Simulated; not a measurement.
# H₂O (triplet): from Hartree-Fock to the top rungs at distance H1–H2 along a hydrogen transfer = 0.877 Å, cc-pVDZ

Aim: climb from Hartree-Fock through coupled cluster and multireference methods for H₂O (triplet) at one geometry and basis, and see what each rung misses.

The runs use an electronic-structure code, Gaussian basis; cc-pVDZ, core rule «outside noble gas», up to 1 orbitals frozen.

Plan: UHF; CCSD(T) on ROHF; CCSD(T) on UHF; BCCD(T) on ROHF; CISD; CCSDT(Q) on ROHF; CCSDT(Q) on UHF; CCSDTQ on ROHF; CCSDTQ on UHF; CASSCF and MRCISD+Q, 4 electrons in 4 orbitals; CASSCF and NEVPT2, 4 electrons in 4 orbitals; CASSCF and MRCISD+Q, 8 electrons in 6 orbitals; CASSCF and NEVPT2, 8 electrons in 6 orbitals; Full CI.

## Step 1: What is computed

The geometry derives from fragments relaxed apart (PBE0/def2-TZVP) and kept rigid, so it is no stationary point. A hydrogen atom is moved between rigid fragments.

3 atoms, charge 0, spin multiplicity 3.

Atoms are counted from 1 here; the program's logs count them from 0.

Bond lengths: H2–O3 1.089 Å.

In the tables R marks a restricted open-shell determinant and U an unrestricted one; 'pair' is the active space of 4 electrons in 4 orbitals; 'valence' is the active space of 8 electrons in 6 orbitals; energies count from the table's Hartree-Fock row.

## Step 2: UHF

File in.yaml:

```yaml
crystal:
  periodic: [false, false, false]
  atoms:
    - {symbol: H, position_ang: [0.000000, 0.000000, -0.947667]}
    - {symbol: H, position_ang: [0.000000, 0.000000, -0.070667]}
    - {symbol: O, position_ang: [0.000000, 0.000000, 1.018333]}
basis:
  gaussian: {orbitals: cc-pVDZ}
magnetization: {spin_polarized: true, initial_magnetization: 2}
hamiltonian: {xc: hf}
output: {orbitals: {seedname: orbitals}}
```

Command:

```sh
$ dft run in.yaml --threads 1 --pin off --events-out ev --progress --plain --max-ram 3968MiB --backend cpu
```

The program printed:

```text
Functional definition: HF
  name "HF"
  cite "Fock, Z. Phys. 61, 126 (1930) doi:10.1007/BF01340294"
  parent pbe
  exchange = exact_x
  correlation = 0
213 factors; integrals over basis functions are off by at most 1.2e-3 eV
mean field evaluation 1: about -2063.6670 eV, gradient 9.3e0 eV
mean field evaluation 2: about -2063.6675 eV, gradient 9.3e0 eV
mean field evaluation 4: about -2064.2905 eV, gradient 1.4e0 eV
mean field evaluation 8: about -2064.3109 eV, gradient 1.2e-3 eV
mean field evaluation 16: about -2062.5073 eV, gradient 1.6e-1 eV
mean field -2064.31089331 eV, -75.8620260890 hartree, gradient 1.1e-5 eV, S^2 2.036519; 0 other end points of the search recorded, 0 dependent functions left out
reference -2064.31089331 eV, -75.8620260890 hartree; 6, 4 occupied and 18, 20 virtual orbitals, 213 factors
Total energy: -2064.31089331 eV, -75.8620260890 hartree
```

Run time: 0.1 s. Hardware: 1 thread of AMD EPYC 7R13, shared host.

From the report: ⟨S²⟩ of the determinant 2.037 (pure triplet: 2.00).

## Step 3: CCSD(T) on ROHF

in.yaml: that of step 2 with these lines changed.

```diff
@@ -8,4 +8,3 @@
   gaussian: {orbitals: cc-pVDZ}
-magnetization: {spin_polarized: true, initial_magnetization: 2}
-hamiltonian: {xc: hf}
-output: {orbitals: {seedname: orbitals}}
+magnetization: {spin_polarized: false, initial_magnetization: 2}
+correlation: {method: ccsd_t, electrons: outside_noble_gas}
```

Same command.

The program printed, cut to the lines that bear on the results:

```text
Functional definition: HF
  name "HF"
  cite "Fock, Z. Phys. 61, 126 (1930) doi:10.1007/BF01340294"
  parent pbe
[...]
213 factors; integrals over basis functions are off by at most 1.2e-3 eV
[...]
mean field -2063.87152520 eV, -75.8458796088 hartree, gradient 3.0e-6 eV, S^2 2.000000; 6 other end points of the search recorded, 0 dependent functions left out
determinant -2063.87152520 eV, -75.8458796088 hartree, with singles and doubles -2069.05184609 eV, -76.0362528902 hartree
determinant -2062.33828951 eV, -75.7895342365 hartree, with singles and doubles -2066.84311932 eV, -75.9550836784 hartree
1 core orbitals not correlated: weight in the atoms' cores, before any rotation towards them, 1.000 or more for the frozen orbitals, at most 0.000 for the correlated occupied ones
reference -2063.87152520 eV, -75.8458796088 hartree; 5, 3 occupied and 18, 20 virtual orbitals, 213 factors
second order -4.48974275 eV of doubles, -0.24109716 eV of singles
cycle   1  -5.18034707 eV  change   -2.6e-5 eV  update   2.4e-4
[...]
cycle   6  -5.18030638 eV  change   -3.7e-6 eV  update   1.2e-6
perturbative correction -0.07068545 eV, -0.0025976425 hartree
Total energy: -2069.12251704 eV, -76.0388499996 hartree
```

It took 0.66 s on 1 thread of AMD EPYC 7R13, shared host.

From the report: correlation -5.2510 eV; T1 0.022; largest double amplitude 0.06.

## Step 4: CCSD(T) on UHF

in.yaml: that of step 3 with these lines changed.

```diff
@@ -8,3 +8,3 @@
   gaussian: {orbitals: cc-pVDZ}
-magnetization: {spin_polarized: false, initial_magnetization: 2}
+magnetization: {spin_polarized: true, initial_magnetization: 2}
 correlation: {method: ccsd_t, electrons: outside_noble_gas}
```

Same command.

The program printed, cut to the lines that bear on the results:

```text
Functional definition: HF
  name "HF"
  cite "Fock, Z. Phys. 61, 126 (1930) doi:10.1007/BF01340294"
  parent pbe
[...]
213 factors; integrals over basis functions are off by at most 1.2e-3 eV
[...]
mean field -2064.31089331 eV, -75.8620260890 hartree, gradient 1.8e-6 eV, S^2 2.036519; 5 other end points of the search recorded, 0 dependent functions left out
determinant -2064.31089331 eV, -75.8620260890 hartree, with singles and doubles -2069.06202904 eV, -76.0366271068 hartree
determinant -2062.50721363 eV, -75.7957420834 hartree, with singles and doubles -2066.84593988 eV, -75.9551873322 hartree
1 core orbitals not correlated: weight in the atoms' cores, before any rotation towards them, 1.000 or more for the frozen orbitals, at most 0.000 for the correlated occupied ones
reference -2064.31089331 eV, -75.8620260890 hartree; 5, 3 occupied and 18, 20 virtual orbitals, 213 factors
second order -4.18319492 eV of doubles, -0.00000000 eV of singles
cycle   1  -4.75117437 eV  change   -3.9e-5 eV  update   2.9e-4
[...]
cycle   6  -4.75128960 eV  change   -5.2e-6 eV  update   1.8e-6
perturbative correction -0.06248964 eV, -0.0022964519 hartree
Total energy: -2069.12467255 eV, -76.0389292131 hartree
```

Wall time 0.61 s (1 thread of AMD EPYC 7R13, shared host).

From the report: ⟨S²⟩ of the determinant 2.037 (pure triplet: 2.00); correlation -4.8138 eV; T1 0.014; largest double amplitude 0.06.

## Step 5: BCCD(T) on ROHF

in.yaml: that of step 4 with these lines changed.

```diff
@@ -8,3 +8,3 @@
   gaussian: {orbitals: cc-pVDZ}
-magnetization: {spin_polarized: true, initial_magnetization: 2}
-correlation: {method: ccsd_t, electrons: outside_noble_gas}
+magnetization: {spin_polarized: false, initial_magnetization: 2}
+correlation: {method: bccd_t, electrons: outside_noble_gas}
```

Same command.

The program printed, cut to the lines that bear on the results:

```text
Functional definition: HF
  name "HF"
  cite "Fock, Z. Phys. 61, 126 (1930) doi:10.1007/BF01340294"
  parent pbe
[...]
213 factors; integrals over basis functions are off by at most 1.2e-3 eV
[...]
mean field -2063.87152520 eV, -75.8458796088 hartree, gradient 3.0e-6 eV, S^2 2.000000; 6 other end points of the search recorded, 0 dependent functions left out
determinant -2063.87152520 eV, -75.8458796088 hartree, with singles and doubles -2069.05184609 eV, -76.0362528902 hartree
determinant -2062.33828951 eV, -75.7895342365 hartree, with singles and doubles -2066.84311932 eV, -75.9550836784 hartree
1 core orbitals not correlated: weight in the atoms' cores, before any rotation towards them, 1.000 or more for the frozen orbitals, at most 0.000 for the correlated occupied ones
reference -2063.87152520 eV, -75.8458796088 hartree; 5, 3 occupied and 18, 20 virtual orbitals, 213 factors
second order -4.48974275 eV of doubles, -0.24109716 eV of singles
cycle   1  -5.18715706 eV  change   -6.8e-3 eV  update   4.3e-3
[...]
cycle   8  -5.18341731 eV  change   -5.3e-6 eV  update   4.0e-6
perturbative correction -0.06814904 eV, -0.0025044309 hartree
Total energy: -2069.12309155 eV, -76.0388711124 hartree
```

Wall time 0.73 s (1 thread of AMD EPYC 7R13, shared host).

From the report: correlation -5.2516 eV; largest double amplitude 0.06.

## Step 6: CISD

in.yaml: that of step 5 with these lines changed.

```diff
@@ -9,2 +9,2 @@
 magnetization: {spin_polarized: false, initial_magnetization: 2}
-correlation: {method: bccd_t, electrons: outside_noble_gas}
+correlation: {active_space: {ras: {orbitals: [3, 2, 18], electrons: 8, max_holes: 2, max_particles: 2}, fixed_orbitals: true}}
```

The command is unchanged.

The program printed:

```text
Functional definition: HF
  name "HF"
  cite "Fock, Z. Phys. 61, 126 (1930) doi:10.1007/BF01340294"
  parent pbe
  exchange = exact_x
  correlation = 0
213 factors; integrals over basis functions are off by at most 1.2e-3 eV
mean field evaluation 1: about -2063.4357 eV, gradient 9.7e0 eV
mean field evaluation 2: about -2063.4361 eV, gradient 9.7e0 eV
mean field evaluation 4: about -2063.8638 eV, gradient 1.7e0 eV
mean field evaluation 8: about -2063.8715 eV, gradient 2.3e-3 eV
mean field evaluation 16: about -2063.8715 eV, gradient 5.1e-5 eV
mean field evaluation 32: about -2063.5351 eV, gradient 8.2e0 eV
mean field -2063.87152520 eV, -75.8458796088 hartree, gradient 3.0e-6 eV, S^2 2.000000; 6 other end points of the search recorded, 0 dependent functions left out
reference -2063.87152520 eV, -75.8458796088 hartree; 6, 4 occupied and 18, 20 virtual orbitals, 213 factors
state -2068.88836266 eV, -76.0302449848 hartree
Total energy: -2068.88836266 eV, -76.0302449848 hartree
```

Wall time 0.54 s (1 thread of AMD EPYC 7R13, shared host).

From the report: 7,214 determinants.

## Step 7: CCSDT(Q) on ROHF

in.yaml: that of step 6 with these lines changed.

```diff
@@ -9,2 +9,2 @@
 magnetization: {spin_polarized: false, initial_magnetization: 2}
-correlation: {active_space: {ras: {orbitals: [3, 2, 18], electrons: 8, max_holes: 2, max_particles: 2}, fixed_orbitals: true}}
+correlation: {method: ccsdt_q, electrons: outside_noble_gas}
```

Same command.

The program printed, cut to the lines that bear on the results:

```text
Functional definition: HF
  name "HF"
  cite "Fock, Z. Phys. 61, 126 (1930) doi:10.1007/BF01340294"
  parent pbe
[...]
354 factors; integrals over basis functions are off by at most 1.2e-7 eV
[...]
mean field -2063.87153943 eV, -75.8458801318 hartree, gradient 3.0e-6 eV, S^2 2.000000; 6 other end points of the search recorded, 0 dependent functions left out
determinant -2063.87153943 eV, -75.8458801318 hartree, with singles and doubles -2069.05185815 eV, -76.0362533333 hartree
determinant -2062.33830610 eV, -75.7895348459 hartree, with singles and doubles -2066.84313810 eV, -75.9550843685 hartree
1 core orbitals not correlated: weight in the atoms' cores, before any rotation towards them, 1.000 or more for the frozen orbitals, at most 0.000 for the correlated occupied ones
reference -2063.87153943 eV, -75.8458801318 hartree; 5, 3 occupied and 18, 20 virtual orbitals, 354 factors
second order -4.48975603 eV of doubles, -0.24109695 eV of singles
cycle   1  -5.04155534 eV  change   -3.0e-1 eV  update   4.1e-2
[...]
cycle  14  -5.25982550 eV  change   -1.7e-7 eV  update   2.5e-7
perturbative correction -0.00776584 eV, -0.0002853893 hartree
Total energy: -2069.13913078 eV, -76.0394605431 hartree
```

It took 3.5 s on 1 thread of AMD EPYC 7R13, shared host.

From the report: correlation -5.2676 eV; T1 0.022; largest double amplitude 0.07.

## Step 8: CCSDT(Q) on UHF

in.yaml: that of step 7 with these lines changed.

```diff
@@ -8,3 +8,3 @@
   gaussian: {orbitals: cc-pVDZ}
-magnetization: {spin_polarized: false, initial_magnetization: 2}
+magnetization: {spin_polarized: true, initial_magnetization: 2}
 correlation: {method: ccsdt_q, electrons: outside_noble_gas}
```

Launched as before.

The program printed, cut to the lines that bear on the results:

```text
Functional definition: HF
  name "HF"
  cite "Fock, Z. Phys. 61, 126 (1930) doi:10.1007/BF01340294"
  parent pbe
[...]
354 factors; integrals over basis functions are off by at most 1.2e-7 eV
[...]
mean field -2064.31090670 eV, -75.8620265810 hartree, gradient 1.8e-6 eV, S^2 2.036519; 5 other end points of the search recorded, 0 dependent functions left out
determinant -2064.31090670 eV, -75.8620265810 hartree, with singles and doubles -2069.06204104 eV, -76.0366275477 hartree
determinant -2062.50723089 eV, -75.7957427177 hartree, with singles and doubles -2066.84595888 eV, -75.9551880303 hartree
1 core orbitals not correlated: weight in the atoms' cores, before any rotation towards them, 1.000 or more for the frozen orbitals, at most 0.000 for the correlated occupied ones
reference -2064.31090670 eV, -75.8620265810 hartree; 5, 3 occupied and 18, 20 virtual orbitals, 354 factors
second order -4.18320716 eV of doubles, -0.00000000 eV of singles
cycle   1  -4.56231381 eV  change   -3.8e-1 eV  update   4.6e-2
[...]
cycle  14  -4.82208436 eV  change   -5.8e-7 eV  update   3.5e-7
perturbative correction -0.00698412 eV, -0.0002566619 hartree
Total energy: -2069.13997518 eV, -76.0394915745 hartree
```

Wall time 3 s (1 thread of AMD EPYC 7R13, shared host).

From the report: ⟨S²⟩ of the determinant 2.037 (pure triplet: 2.00); correlation -4.8291 eV; T1 0.014; largest double amplitude 0.07.

## Step 9: CCSDTQ on ROHF

in.yaml: that of step 8 with these lines changed.

```diff
@@ -8,3 +8,3 @@
   gaussian: {orbitals: cc-pVDZ}
-magnetization: {spin_polarized: true, initial_magnetization: 2}
-correlation: {method: ccsdt_q, electrons: outside_noble_gas}
+magnetization: {spin_polarized: false, initial_magnetization: 2}
+correlation: {method: ccsdtq, electrons: outside_noble_gas}
```

Command:

```sh
$ dft run in.yaml --threads 2 --pin off --events-out ev --progress --plain --max-ram 23808MiB --backend cuda --devices 0, --max-vram 18GiB
```

The program printed, cut to the lines that bear on the results:

```text
Functional definition: HF
  name "HF"
  cite "Fock, Z. Phys. 61, 126 (1930) doi:10.1007/BF01340294"
  parent pbe
[...]
354 factors; integrals over basis functions are off by at most 1.2e-7 eV
[...]
mean field -2063.87153943 eV, -75.8458801318 hartree, gradient 3.0e-6 eV, S^2 2.000000; 6 other end points of the search recorded, 0 dependent functions left out
determinant -2063.87153943 eV, -75.8458801318 hartree, with singles and doubles -2069.05185840 eV, -76.0362533423 hartree
determinant -2062.33830610 eV, -75.7895348459 hartree, with singles and doubles -2066.84313790 eV, -75.9550843611 hartree
1 core orbitals not correlated: weight in the atoms' cores, before any rotation towards them, 1.000 or more for the frozen orbitals, at most 0.000 for the correlated occupied ones
reference -2063.87153943 eV, -75.8458801318 hartree; 5, 3 occupied and 18, 20 virtual orbitals, 354 factors
second order -4.48975603 eV of doubles, -0.24109695 eV of singles
cycle   1  -5.04155642 eV  change   -3.0e-1 eV  update   4.1e-2
[...]
cycle  13  -5.26780579 eV  change   -4.3e-7 eV  update   9.3e-7
Total energy: -2069.13934522 eV, -76.0394684239 hartree
```

Wall time 6 s (1 × H100 (card shared with other runs) with 2 threads of AMD EPYC 7R13, shared host); peak host memory 0.83 GiB.

From the report: correlation -5.2678 eV; T1 0.022; largest double amplitude 0.07.

## Step 10: CCSDTQ on UHF

in.yaml: that of step 9 with these lines changed.

```diff
@@ -8,3 +8,3 @@
   gaussian: {orbitals: cc-pVDZ}
-magnetization: {spin_polarized: false, initial_magnetization: 2}
+magnetization: {spin_polarized: true, initial_magnetization: 2}
 correlation: {method: ccsdtq, electrons: outside_noble_gas}
```

Launched as before.

The program printed, cut to the lines that bear on the results:

```text
Functional definition: HF
  name "HF"
  cite "Fock, Z. Phys. 61, 126 (1930) doi:10.1007/BF01340294"
  parent pbe
[...]
354 factors; integrals over basis functions are off by at most 1.2e-7 eV
[...]
mean field -2064.31090670 eV, -75.8620265810 hartree, gradient 1.8e-6 eV, S^2 2.036519; 5 other end points of the search recorded, 0 dependent functions left out
determinant -2064.31090670 eV, -75.8620265810 hartree, with singles and doubles -2069.06204064 eV, -76.0366275331 hartree
determinant -2062.50723089 eV, -75.7957427177 hartree, with singles and doubles -2066.84595872 eV, -75.9551880246 hartree
1 core orbitals not correlated: weight in the atoms' cores, before any rotation towards them, 1.000 or more for the frozen orbitals, at most 0.000 for the correlated occupied ones
reference -2064.31090670 eV, -75.8620265810 hartree; 5, 3 occupied and 18, 20 virtual orbitals, 354 factors
second order -4.18320716 eV of doubles, -0.00000000 eV of singles
cycle   1  -4.56231474 eV  change   -3.8e-1 eV  update   4.6e-2
[...]
cycle  15  -4.82945329 eV  change   -4.7e-7 eV  update   3.5e-7
Total energy: -2069.14035999 eV, -76.0395057158 hartree
```

It took 10 s on 1 × H100 (card shared with other runs) with 2 threads of AMD EPYC 7R13, shared host; peak host memory 0.83 GiB.

From the report: ⟨S²⟩ of the determinant 2.037 (pure triplet: 2.00); correlation -4.8295 eV; T1 0.014; largest double amplitude 0.07.

## Step 11: CASSCF and MRCISD+Q, 4 electrons in 4 orbitals

in.yaml: that of step 10 with these lines changed.

```diff
@@ -8,3 +8,3 @@
   gaussian: {orbitals: cc-pVDZ}
-magnetization: {spin_polarized: true, initial_magnetization: 2}
-correlation: {method: ccsdtq, electrons: outside_noble_gas}
+magnetization: {spin_polarized: false, initial_magnetization: 2}
+correlation: {method: fic_mrcisd_q, electrons: outside_noble_gas, active_space: {window: {electrons: 4, orbitals: 4}}}
```

Command:

```sh
$ dft run in.yaml --threads 1 --pin off --events-out ev --progress --plain --max-ram 3968MiB --backend cpu
```

The program printed, cut to the lines that bear on the results:

```text
Functional definition: HF
  name "HF"
  cite "Fock, Z. Phys. 61, 126 (1930) doi:10.1007/BF01340294"
  parent pbe
[...]
213 factors; integrals over basis functions are off by at most 1.2e-3 eV
[...]
mean field -2063.87152520 eV, -75.8458796088 hartree, gradient 3.0e-6 eV, S^2 2.000000; 6 other end points of the search recorded, 0 dependent functions left out
reference -2063.87152520 eV, -75.8458796088 hartree; 6, 4 occupied and 18, 20 virtual orbitals, 213 factors
state -2064.79490124 eV, -75.8798130524 hartree
contracted CI cycle   1: correlation 0.00000000 eV, 0.0000000000 hartree, residual 2.22e1 eV
contracted CI cycle   2: correlation -4.05216041 eV, -0.1489141486 hartree, residual 3.01e0 eV
contracted CI cycle   3: correlation -4.14907134 eV, -0.1524755592 hartree, residual 6.82e-1 eV
contracted CI cycle   4: correlation -4.15443482 eV, -0.1526726635 hartree, residual 1.62e-1 eV
contracted CI cycle   5: correlation -4.15475328 eV, -0.1526843669 hartree, residual 5.30e-2 eV
contracted CI cycle   6: correlation -4.15478766 eV, -0.1526856304 hartree, residual 1.72e-2 eV
contracted CI cycle   7: correlation -4.15479124 eV, -0.1526857617 hartree, residual 5.21e-3 eV
contracted CI cycle   8: correlation -4.15479157 eV, -0.1526857742 hartree, residual 1.57e-3 eV
contracted CI cycle   9: correlation -4.15479161 eV, -0.1526857753 hartree, residual 5.18e-4 eV
state -2064.79490124 eV, -75.8798130524 hartree; corrected -2069.12146145 eV, -76.0388112072 hartree
Total energy: -2069.12146145 eV, -76.0388112072 hartree
```

Wall time 0.54 s (1 thread of AMD EPYC 7R13, shared host).

From the report: 18 determinants; active occupations 1.97, 1.00, 1.00, 0.03.

## Step 12: CASSCF and NEVPT2, 4 electrons in 4 orbitals

in.yaml: that of step 11 with these lines changed.

```diff
@@ -9,2 +9,2 @@
 magnetization: {spin_polarized: false, initial_magnetization: 2}
-correlation: {method: fic_mrcisd_q, electrons: outside_noble_gas, active_space: {window: {electrons: 4, orbitals: 4}}}
+correlation: {method: sc_nevpt2, electrons: outside_noble_gas, active_space: {window: {electrons: 4, orbitals: 4}}}
```

Launched as before.

The program printed:

```text
Functional definition: HF
  name "HF"
  cite "Fock, Z. Phys. 61, 126 (1930) doi:10.1007/BF01340294"
  parent pbe
  exchange = exact_x
  correlation = 0
213 factors; integrals over basis functions are off by at most 1.2e-3 eV
mean field evaluation 1: about -2063.4357 eV, gradient 9.7e0 eV
mean field evaluation 2: about -2063.4361 eV, gradient 9.7e0 eV
mean field evaluation 4: about -2063.8638 eV, gradient 1.7e0 eV
mean field evaluation 8: about -2063.8715 eV, gradient 2.3e-3 eV
mean field evaluation 16: about -2063.8715 eV, gradient 5.1e-5 eV
mean field evaluation 32: about -2063.5351 eV, gradient 8.2e0 eV
mean field -2063.87152520 eV, -75.8458796088 hartree, gradient 3.0e-6 eV, S^2 2.000000; 6 other end points of the search recorded, 0 dependent functions left out
reference -2063.87152520 eV, -75.8458796088 hartree; 6, 4 occupied and 18, 20 virtual orbitals, 213 factors
state -2064.79490124 eV, -75.8798130524 hartree
state -2064.79490124 eV, -75.8798130524 hartree; corrected -2068.63647972 eV, -76.0209884575 hartree
Total energy: -2068.63647972 eV, -76.0209884575 hartree
```

It took 0.3 s on 1 thread of AMD EPYC 7R13, shared host.

From the report: 18 determinants; active occupations 1.97, 1.00, 1.00, 0.03.

(Part 1 of 2 ends here.)
